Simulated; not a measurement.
**C₂H₄N₂O: one molecule under many settings**

How do the results and run time of C₂H₄N₂O respond when the settings are drawn wide?

Method: the settings change from run to run; program: unnamed code, Gaussian basis.

## Step 1: The molecule

An earlier PBE0-D4 in a triple-zeta def2 set relaxation fixed the geometry.

SMILES `N=C=C(N)O`, 9 atoms, charge 0, spin multiplicity 1.

Atoms are counted from 1 here; the program's logs count them from 0.

Bond lengths: N1–C2 1.234 Å, N1–H6 1.025 Å, C2–C3 1.313 Å, C3–N4 1.397 Å, C3–O5 1.373 Å, N4–H7 1.008 Å, N4–H8 1.013 Å, O5–H9 0.961 Å. Angles: C2–N1–H6 113.3°, N1–C2–C3 172.4°, C2–C3–N4 124.3°, C2–C3–O5 123.2°, N4–C3–O5 112.2°, C3–N4–H7 113.0°, C3–N4–H8 112.7°, H7–N4–H8 110.7°, C3–O5–H9 108.7°.

## Step 2: r2SCAN/ANO-RCC-VTZP

This run has unrestricted orbitals, high accuracy.

Contents of in.yaml:

```yaml
crystal:
  periodic: [false, false, false]
  atoms:
    - {symbol: N, position_ang: [0.060390, 2.088773, -0.524327]}
    - {symbol: C, position_ang: [-0.039375, 0.921133, -0.136449]}
    - {symbol: C, position_ang: [0.028886, -0.321864, 0.281969]}
    - {symbol: N, position_ang: [-0.110412, -1.439530, -0.544745]}
    - {symbol: O, position_ang: [0.120601, -0.665336, 1.607633]}
    - {symbol: H, position_ang: [-0.844760, 2.534827, -0.702376]}
    - {symbol: H, position_ang: [-0.457920, -1.209471, -1.462720]}
    - {symbol: H, position_ang: [0.740447, -1.985903, -0.610847]}
    - {symbol: H, position_ang: [0.590744, 0.031171, 2.074763]}
basis:
  gaussian: {orbitals: ANO-RCC-VTZP}
magnetization: {spin_polarized: true, initial_magnetization: 0}
hamiltonian: {xc: {name: r2SCAN}}
accuracy: high
output: {forces: true}
```

Launch:

```sh
$ dft run in.yaml --threads 2 --pin off --events-out ev --progress --plain --max-ram 4352MiB
```

The log of the run:

```text
Functional definition: r2SCAN
  name "r2SCAN"
  cite "Furness, Kaplan, Ning, Perdew & Sun, J. Phys. Chem. Lett. 11, 8208 (2020) doi:10.1021/acs.jpclett.0c02405"
  cite "Furness, Kaplan, Ning, Perdew & Sun, J. Phys. Chem. Lett. 11, 9248 (2020) doi:10.1021/acs.jpclett.0c03077"
  parent r2scan
  parameter k0 = 0.174
  parameter k1 = 0.065
  parameter a1 = 4.9479
  exchange = r2scan_x(k0 = k0, k1 = k1, a1 = a1)
  correlation = r2scan_c
3962 factors; integrals over basis functions are off by at most 3.1e-9 eV
mean field evaluation 1: about -7156.7081 eV, gradient 5.4e1 eV
mean field evaluation 2: about -7143.5546 eV, gradient 7.7e1 eV
mean field evaluation 4: about -7167.2109 eV, gradient 5.1e0 eV
mean field evaluation 8: about -7167.3382 eV, gradient 3.9e-1 eV
mean field evaluation 16: about -7167.3388 eV, gradient 1.5e-5 eV
mean field -7167.33883146 eV, -263.3948438594 hartree, gradient 4.4e-8 eV, S^2 0.000000; 0 other end points of the search recorded, 0 dependent functions left out
the calculation of the forces begins
reference -7167.33883819 eV, -263.3948441068 hartree; 19, 19 occupied and 187, 187 virtual orbitals, 3962 factors
Total energy: -7167.33883819 eV, -263.3948441068 hartree
Relativity: scalar
Atom 0 at     0.060390     2.088773    -0.524327 Å, force     0.085329     0.256078    -0.055817 eV/Å
Atom 1 at    -0.039375     0.921133    -0.136449 Å, force    -0.094176    -0.153348     0.044153 eV/Å
Atom 2 at     0.028886    -0.321864     0.281969 Å, force     0.071441     0.192356    -0.243295 eV/Å
Atom 3 at    -0.110412    -1.439530    -0.544745 Å, force    -0.084428    -0.177184    -0.016191 eV/Å
Atom 4 at     0.120601    -0.665336     1.607633 Å, force    -0.010775    -0.187051     0.338315 eV/Å
Atom 5 at    -0.844760     2.534827    -0.702376 Å, force    -0.037680     0.034855    -0.031650 eV/Å
Atom 6 at    -0.457920    -1.209471    -1.462720 Å, force     0.006268     0.003426    -0.019090 eV/Å
Atom 7 at     0.740447    -1.985903    -0.610847 Å, force     0.043296    -0.016820    -0.036428 eV/Å
Atom 8 at     0.590744     0.031171     2.074763 Å, force     0.020725     0.047689     0.020002 eV/Å
Dipole moment:     0.019466    -0.002755    -0.148960 e Å
```

It took 3.1 min on 2 threads of Arm Neoverse V2, shared host; peak memory 1.5 GiB.

Largest force 0.387 eV/Å, dipole 0.72 D, ⟨S²⟩ 0.000.

## Step 3: RPBE/6-31G

Options: unrestricted orbitals, density fitting with cc-pVTZ-jkfit, D3(BJ) dispersion.

in.yaml, as its differences from that of step 2:

```diff
@@ -13,6 +13,5 @@
 basis:
-  gaussian: {orbitals: ANO-RCC-VTZP}
+  gaussian: {orbitals: 6-31G, fitting: {mean_field: cc-pVTZ-jkfit}}
 magnetization: {spin_polarized: true, initial_magnetization: 0}
-hamiltonian: {xc: {name: r2SCAN}}
-accuracy: high
+hamiltonian: {xc: {name: RPBE}, dispersion: d3bj}
 output: {forces: true}
```

The command is unchanged.

The log of the run:

```text
Functional definition: RPBE
  name "RPBE"
  cite "Hammer, Hansen & Nørskov, Phys. Rev. B 59, 7413 (1999) doi:10.1103/PhysRevB.59.7413"
  cite "Perdew, Burke & Ernzerhof, Phys. Rev. Lett. 77, 3865 (1996) doi:10.1103/PhysRevLett.77.3865"
  parameter kappa = 0.804
  parameter beta = 0.06672455060314922
  exchange = rpbe_x(kappa = kappa, mu = beta*pi^2/3)
  correlation = pbe_c(beta = beta)
515 factors; integrals over basis functions are off by at most 2.3e-3 eV
mean field evaluation 1: about -7152.2417 eV, gradient 4.8e1 eV
mean field evaluation 2: about -7135.0162 eV, gradient 7.9e1 eV
mean field evaluation 4: about -7161.4157 eV, gradient 5.2e0 eV
mean field evaluation 8: about -7161.5373 eV, gradient 2.2e-1 eV
mean field -7161.53753842 eV, -263.1816502723 hartree, gradient 4.5e-5 eV, S^2 0.000000; 0 other end points of the search recorded, 0 dependent functions left out
the calculation of the forces begins
reference -7161.53756074 eV, -263.1816510925 hartree; 19, 19 occupied and 34, 34 virtual orbitals, 515 factors
Total energy: -7162.32721958 eV, -263.2106705199 hartree
Atom 0 at     0.060390     2.088773    -0.524327 Å, force     0.608024     1.974880    -0.540442 eV/Å
Atom 1 at    -0.039375     0.921133    -0.136449 Å, force    -0.065579    -1.248583     0.300132 eV/Å
Atom 2 at     0.028886    -0.321864     0.281969 Å, force    -0.175250    -0.161710    -0.747068 eV/Å
Atom 3 at    -0.110412    -1.439530    -0.544745 Å, force     0.088094    -0.196346    -0.340229 eV/Å
Atom 4 at     0.120601    -0.665336     1.607633 Å, force    -0.334929    -1.301965     1.287139 eV/Å
Atom 5 at    -0.844760     2.534827    -0.702376 Å, force    -0.646525     0.702091    -0.319529 eV/Å
Atom 6 at    -0.457920    -1.209471    -1.462720 Å, force    -0.447639    -0.020328    -0.492245 eV/Å
Atom 7 at     0.740447    -1.985903    -0.610847 Å, force     0.390199    -0.571455     0.067515 eV/Å
Atom 8 at     0.590744     0.031171     2.074763 Å, force     0.583604     0.823416     0.784727 eV/Å
Dipole moment:     0.045833     0.060948    -0.199408 e Å
```

Wall time 1 s (2 threads of Arm Neoverse V2, shared host).

Largest force 2.136 eV/Å, dipole 1.03 D, ⟨S²⟩ 0.000.

## Step 4: BHLYP/aug-cc-pVDZ

in.yaml, as its differences from that of step 3:

```diff
@@ -13,5 +13,3 @@
 basis:
-  gaussian: {orbitals: 6-31G, fitting: {mean_field: cc-pVTZ-jkfit}}
-magnetization: {spin_polarized: true, initial_magnetization: 0}
-hamiltonian: {xc: {name: RPBE}, dispersion: d3bj}
-output: {forces: true}
+  gaussian: {orbitals: aug-cc-pVDZ}
+hamiltonian: {xc: {name: BHLYP}}
```

Same command.

The log of the run:

```text
Functional definition: BHLYP
  name "BHLYP"
  cite "Becke, J. Chem. Phys. 98, 1372 (1993) doi:10.1063/1.464304"
  cite "Becke, Phys. Rev. A 38, 3098 (1988) doi:10.1103/PhysRevA.38.3098"
  cite "Lee, Yang & Parr, Phys. Rev. B 37, 785 (1988) doi:10.1103/PhysRevB.37.785"
  parameter a = 0.5
  exchange = (1 - a)*b88_x + a*exact_x
  correlation = lyp_c
1483 factors; their error is unknown
mean field evaluation 1: about -7154.3951 eV, gradient 5.7e1 eV
mean field evaluation 2: about -7155.0388 eV, gradient 5.5e1 eV
mean field evaluation 4: about -7160.8623 eV, gradient 2.3e0 eV
mean field evaluation 8: about -7160.8764 eV, gradient 7.8e-2 eV
mean field evaluation 16: about -7160.9273 eV, gradient 2.0e-4 eV
mean field -7160.92734324 eV, -263.1592260132 hartree, gradient 3.8e-5 eV, S^2 0.000000; 0 other end points of the search recorded, 0 dependent functions left out
reference -7160.92755546 eV, -263.1592338120 hartree; 19, 19 occupied and 132, 132 virtual orbitals, 1483 factors
Total energy: -7160.92755546 eV, -263.1592338120 hartree
```

Run time: 2.6 s. Hardware: 2 threads of Arm Neoverse V2, shared host.

## Step 5: RPA/STO-3G

This run has atoms shaken by 0.08 Å.

Contents of in.yaml:

```yaml
crystal:
  periodic: [false, false, false]
  atoms:
    - {symbol: N, position_ang: [0.089097, 2.162680, -0.515251]}
    - {symbol: C, position_ang: [-0.073173, 0.928569, -0.177352]}
    - {symbol: C, position_ang: [0.218076, -0.388610, 0.331413]}
    - {symbol: N, position_ang: [0.048628, -1.423489, -0.578567]}
    - {symbol: O, position_ang: [0.055334, -0.687066, 1.717612]}
    - {symbol: H, position_ang: [-0.696827, 2.432457, -0.561343]}
    - {symbol: H, position_ang: [-0.424564, -1.220865, -1.478466]}
    - {symbol: H, position_ang: [0.687354, -1.893638, -0.687763]}
    - {symbol: H, position_ang: [0.513336, -0.037117, 2.037970]}
basis:
  gaussian: {orbitals: STO-3G}
hamiltonian: {xc: {name: r2SCAN}}
correlation: {method: rpa}
```

The command is unchanged.

The log of the run:

```text
Functional definition: r2SCAN
  name "r2SCAN"
  cite "Furness, Kaplan, Ning, Perdew & Sun, J. Phys. Chem. Lett. 11, 8208 (2020) doi:10.1021/acs.jpclett.0c02405"
  cite "Furness, Kaplan, Ning, Perdew & Sun, J. Phys. Chem. Lett. 11, 9248 (2020) doi:10.1021/acs.jpclett.0c03077"
  parent r2scan
  parameter k0 = 0.174
  parameter k1 = 0.065
  parameter a1 = 4.9479
  exchange = r2scan_x(k0 = k0, k1 = k1, a1 = a1)
  correlation = r2scan_c
409 factors; integrals over basis functions are off by at most 3.4e-5 eV
mean field evaluation 1: about -7058.1372 eV, gradient 2.6e1 eV
mean field evaluation 2: about -7058.0276 eV, gradient 2.6e1 eV
mean field evaluation 4: about -7059.5427 eV, gradient 1.4e1 eV
mean field evaluation 8: about -7060.1556 eV, gradient 1.5e-1 eV
mean field evaluation 16: about -7060.1542 eV, gradient 9.9e-7 eV
mean field -7060.15421645 eV, -259.4558819100 hartree, gradient 2.0e-6 eV, S^2 0.000000; 0 other end points of the search recorded, 0 dependent functions left out
5 core orbitals not correlated: weight in the atoms' cores, before any rotation towards them, 1.000 or more for the frozen orbitals, at most 0.000 for the correlated occupied ones
reference -7022.64510857 eV, -258.0774476202 hartree; 14, 14 occupied and 10, 10 virtual orbitals, 409 factors
Total energy: -7035.35921204 eV, -258.5446823046 hartree
```

It took 1.4 s on 2 threads of Arm Neoverse V2, shared host.

## Step 6: B3LYP/6-31G*

Set apart from the defaults: charge +1, multiplicity 2, D4 dispersion.

Contents of in.yaml:

```yaml
crystal:
  periodic: [false, false, false]
  atoms:
    - {symbol: N, position_ang: [0.060390, 2.088773, -0.524327]}
    - {symbol: C, position_ang: [-0.039375, 0.921133, -0.136449]}
    - {symbol: C, position_ang: [0.028886, -0.321864, 0.281969]}
    - {symbol: N, position_ang: [-0.110412, -1.439530, -0.544745]}
    - {symbol: O, position_ang: [0.120601, -0.665336, 1.607633]}
    - {symbol: H, position_ang: [-0.844760, 2.534827, -0.702376]}
    - {symbol: H, position_ang: [-0.457920, -1.209471, -1.462720]}
    - {symbol: H, position_ang: [0.740447, -1.985903, -0.610847]}
    - {symbol: H, position_ang: [0.590744, 0.031171, 2.074763]}
basis:
  gaussian: {orbitals: "6-31G*"}
total_charge: 1
magnetization: {spin_polarized: true, initial_magnetization: 1}
hamiltonian: {xc: {name: B3LYP}, dispersion: d4}
```

Same command.

The log of the run:

```text
Functional definition: B3LYP
  name "B3LYP"
  cite "Stephens, Devlin, Chabalowski & Frisch, J. Phys. Chem. 98, 11623 (1994) doi:10.1021/j100096a001"
  cite "Becke, Phys. Rev. A 38, 3098 (1988) doi:10.1103/PhysRevA.38.3098"
  cite "Lee, Yang & Parr, Phys. Rev. B 37, 785 (1988) doi:10.1103/PhysRevB.37.785"
  cite "Vosko, Wilk & Nusair, Can. J. Phys. 58, 1200 (1980) doi:10.1139/p80-159"
  parameter a0 = 0.2
  parameter ax = 0.72
  parameter ac = 0.81
  exchange = (1 - a0 - ax)*slater_x + ax*b88_x + a0*exact_x
  correlation = (1 - ac)*vwn_rpa_c + ac*lyp_c
818 factors; integrals over basis functions are off by at most 1.4e-3 eV
mean field evaluation 1: about -7144.4151 eV, gradient 5.5e1 eV
mean field evaluation 2: about -7131.5327 eV, gradient 7.9e1 eV
mean field evaluation 4: about -7155.6349 eV, gradient 3.7e0 eV
mean field evaluation 8: about -7155.9536 eV, gradient 6.3e-1 eV
mean field evaluation 16: about -7155.9560 eV, gradient 3.4e-3 eV
mean field -7155.95602489 eV, -262.9765334335 hartree, gradient 1.1e-5 eV, S^2 0.752977; 0 other end points of the search recorded, 0 dependent functions left out
reference -7155.95621224 eV, -262.9765403186 hartree; 19, 18 occupied and 64, 65 virtual orbitals, 818 factors
Total energy: -7156.15850526 eV, -262.9839744498 hartree
```

Wall time 2 s (2 threads of Arm Neoverse V2, shared host).

⟨S²⟩ 0.753.

(Continued in part 2 of 2.)
